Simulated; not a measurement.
With plane-wave PAW PBEsol, Zr₃N₄ in the cubic phase (I-43d; N on 16c, Zr on 12a) relaxes to a = 6.703 Å. Its formation energy from the elements is -1.67 eV/atom, with no fitted shifts.

The Kohn–Sham gap is 0.75 eV (direct). The valence maximum lies at Γ and the conduction minimum at Γ. HSE06 on the same cell gives 1.68 eV. Gap from PBEsol with spin–orbit coupling: 0.73 eV.

The relaxed-ion elastic constants in GPa are C11 = 436, C12 = 150, C44 = 141. The elastic constants imply a Debye temperature near 662 K. Perturbation theory gives ε∞ = 13.2. Letting the ions move raises it to ε0 = 38.4. Born charges are N -3.72, Zr +4.96 e. Without the LO–TO term the highest mode at Γ lies at 19.53 THz.

Measured, for comparison: gap (eV) 1.60 [N 1s X-ray absorption and emission; temperature not stated; as given in Mikhail Yablonskikh, Dmytro Dzivenko, Judith Bourguille et al., physica status solidi (a) (2013), doi:10.1002/pssa.201330338] against 0.75 (0.73 with spin–orbit coupling); HSE06 1.68. The calculation is for a static lattice.

Symmetry was held in the PBEsol relaxation. The run is not spin-polarised. The references are the lowest solids computed at this level, not always the standard phases (solids in place of the gases). Spin–orbit coupling is left out wherever it is not named.

Potentials: the later of the program's two PAW sets.
